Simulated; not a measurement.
According to r²SCAN (plane waves, PAW), Mo in the bcc (W type) structure (Im-3m) relaxes to a = 3.150 Å.

Electronic character: metallic (no gap).

Measured, for comparison: a (Å) 3.141 [static lattice; 0 K; as given in Daniel Mejia-Rodriguez, S. B. Trickey, Physical review. B. (2018), arXiv:1807.09216] against 3.150. The calculation is for a static lattice.

The r²SCAN relaxation kept the symmetry of its start. No spin polarisation was allowed. Spin–orbit coupling is left out wherever it is not named.

Potentials: the later of the program's two PAW sets.
